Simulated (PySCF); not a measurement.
Computed with TPSSh-D3(BJ)/def2-TZVP // CAM-B3LYP-D3(BJ)/def2-TZVP run with PySCF.

```python
import json, numpy as np
from pyscf import gto, dft
from fastk import lowrank_exchange
atoms = """
F     -0.942797    -1.326619    -0.001572
Al    -0.000055    -0.000054    -0.000038
F      1.620178    -0.153096     0.001927
F     -0.677327     1.479769    -0.000317
"""
def scf(charge, spin, dm0=None):
    mol = gto.M(atom=atoms, basis='def2-tzvp', ecp={}, charge=charge, spin=spin, verbose=4, max_memory=5040)
    mf = dft.KS(mol, xc='tpssh').density_fit(auxbasis="def2-universal-jkfit")
    mf.disp = 'd3bj'
    mf.grids.level = 3
    mf.conv_tol = 1e-8
    mf.max_cycle = 60
    mf.kernel(dm0)
    if not mf.converged:
        mf = mf.newton().run(mf.mo_coeff, mf.mo_occ).undo_soscf()
    return mf
mf = scf(0, 0)
lowrank_exchange(mf)  # same exchange matrices as the stock routine, built faster for response steps
e, occ = np.ravel(mf.mo_energy), np.ravel(mf.mo_occ)
ev = 27.211386245988
occupied, empty = np.sort(e[occ > 0]) * ev, np.sort(e[occ == 0]) * ev
print("highest occupied levels (eV):", np.round(occupied[-6:], 3))
print("lowest empty levels (eV):", np.round(empty[:6], 3))
res = dict(converged=bool(mf.converged), energy=mf.e_tot, dispersion=float(mf.get_dispersion()) if mf.do_disp() else 0.0, nlc=bool(mf.do_nlc()), nao=mf.mol.nao, cycles=mf.cycles,
           occupied=occupied[-8:].tolist(), empty=empty[:8].tolist(), dipole=mf.dip_moment().tolist(), s2=float(mf.spin_square()[0]),
           mulliken=mf.mulliken_pop(verbose=3)[1].tolist(), meta_lowdin=mf.mulliken_meta(verbose=3)[1].tolist())
mf.grids = dft.gen_grid.Grids(mf.mol).set(level=2).build()  # coarser grid for the response steps
for singlet, n in ((True, 6), (False, 3)):
    td = mf.TDA(); td.singlet = singlet; td.nstates = n; td.conv_tol = 1e-4; td.kernel(); td.analyze(verbose=3)
    res["singlets" if singlet else "triplets"] = dict(e=(td.e * ev).tolist(), converged=np.ravel(td.converged).tolist(), f=td.oscillator_strength().tolist() if singlet else None)
json.dump(res, open("result.json", "w"))
```

Output (fastk is a local helper that only speeds up exchange builds; the second block of atomic charges is the meta-Löwdin one):

```
nuclear repulsion = 159.749379374187
number of shells = 46
number of NR pGTOs = 201
number of NR cGTOs = 130
basis = def2-tzvp
ecp = {}

******** <class 'pyscf.df.df_jk.DFRKS'> ********
method = DFRKS
initial guess = minao
damping factor = 0
level_shift factor = 0
DIIS = <class 'pyscf.scf.diis.CDIIS'>
diis_start_cycle = 1
diis_space = 8
diis_damp = 0
SCF conv_tol = 1e-08
SCF conv_tol_grad = None
SCF max_cycles = 60
direct_scf = False
XC library pyscf.dft.libxc version 7.1.2
    S. Lehtola, C. Steigemann, M. J. T. Oliveira, and M. A. L. Marques,  SoftwareX 7, 1–5 (2018)
XC functionals = tpssh
    V. N. Staroverov, G. E. Scuseria, J. Tao, and J. P. Perdew,  J. Chem. Phys. 119, 12129 (2003)
radial grids:
    Treutler-Ahlrichs [JCP 102, 346 (1995); DOI:10.1063/1.469408] (M4) radial grids

becke partition: Becke, JCP 88, 2547 (1988); DOI:10.1063/1.454033
grids dens level: 3
symmetrized grids: False
small_rho_cutoff = 0
Initial guess from minao.
tot grids = 61968
******** <class 'pyscf.df.df.DF'> ********
auxbasis = def2-universal-jkfit
Calc dispersion correction with DFTD3.
Parameters: xc=tpssh, version=d3bj, atm=False
init E= -542.378204135563
  HOMO = -0.508996688602009  LUMO = -0.109198621215043  gap/eV = 10.87906
cycle= 1 E= -542.154894828517  delta_E= 0.223  |g|= 1.06  |ddm|= 2.07
  HOMO = -0.236408517310654  LUMO = -0.0431988956352001  gap/eV = 5.25750
cycle= 2 E= -541.728170293838  delta_E= 0.427  |g|= 2.02  |ddm|= 1.34
  HOMO = -0.389456234003443  LUMO = -0.0649522294915124  gap/eV = 8.83020
cycle= 3 E= -542.32832913826  delta_E= -0.6  |g|= 0.0183  |ddm|= 0.874
  HOMO = -0.387657132910357  LUMO = -0.0646867952755266  gap/eV = 8.78847
cycle= 4 E= -542.328381251281  delta_E= -5.21e-05  |g|= 0.0108  |ddm|= 0.0248
  HOMO = -0.388178011608452  LUMO = -0.0643702120071894  gap/eV = 8.81126
cycle= 5 E= -542.32839677512  delta_E= -1.55e-05  |g|= 0.00203  |ddm|= 0.0054
  HOMO = -0.388372780963209  LUMO = -0.0643893970364048  gap/eV = 8.81604
cycle= 6 E= -542.328397234177  delta_E= -4.59e-07  |g|= 0.000117  |ddm|= 0.00102
  HOMO = -0.38837593987074  LUMO = -0.0643965078660691  gap/eV = 8.81593
cycle= 7 E= -542.328397235489  delta_E= -1.31e-09  |g|= 8.1e-05  |ddm|= 0.000119
  HOMO = -0.388370574162229  LUMO = -0.0643918623166626  gap/eV = 8.81591
Extra cycle  E= -542.328397233438  delta_E= 2.05e-09  |g|= 0.000145  |ddm|= 8.82e-05
converged SCF energy = -542.328397233438
highest occupied levels (eV): [-11.564 -11.251 -11.251 -11.067 -11.067 -10.568]
lowest empty levels (eV): [-1.752 -0.304  1.83   1.83   4.38   5.256]
Calc dispersion correction with DFTD3.
Parameters: xc=tpssh, version=d3bj, atm=False
Dipole moment(X, Y, Z, Debye): -0.00085, -0.00070, -0.00039
 ** Mulliken atomic charges  **
charge of    0F =     -0.31246
charge of    1Al =      0.93751
charge of    2F =     -0.31255
charge of    3F =     -0.31251
 ** Mulliken atomic charges  **
charge of    0F =     -0.52339
charge of    1Al =      1.57030
charge of    2F =     -0.52347
charge of    3F =     -0.52344
tot grids = 46704

******** <class 'pyscf.tdscf.rks.TDA'> for <class 'pyscf.df.df_jk.DFRKS'> ********
nstates = 6 singlet
deg_eia_thresh = 1.000e-03
wfnsym = None
conv_tol = 0.0001
eigh lindep = 1e-12
eigh level_shift = 0
eigh max_cycle = 100

Excitation energies (eV)
[8.14233445 8.58824132 8.58840412 8.91030943 8.91066935 9.25701092]

** Singlet excitation energies and oscillator strengths **
Excited State   1:      8.14233 eV    152.27 nm  f=0.0000
Excited State   2:      8.58824 eV    144.37 nm  f=0.0000
Excited State   3:      8.58840 eV    144.36 nm  f=0.0000
Excited State   4:      8.91031 eV    139.15 nm  f=0.0628
Excited State   5:      8.91067 eV    139.14 nm  f=0.0628
Excited State   6:      9.25701 eV    133.94 nm  f=0.1750

******** <class 'pyscf.tdscf.rks.TDA'> for <class 'pyscf.df.df_jk.DFRKS'> ********
nstates = 3 triplet
deg_eia_thresh = 1.000e-03
wfnsym = None
conv_tol = 0.0001
eigh lindep = 1e-12
eigh level_shift = 0
eigh max_cycle = 100

Excitation energies (eV)
[7.93159275 8.34768488 8.34791779]

** Triplet excitation energies and oscillator strengths **
Excited State   1:      7.93159 eV    156.32 nm  f=0.0000
Excited State   2:      8.34768 eV    148.53 nm  f=0.0000
Excited State   3:      8.34792 eV    148.52 nm  f=0.0000
```

Cost: about 70 core-seconds (a rough figure).
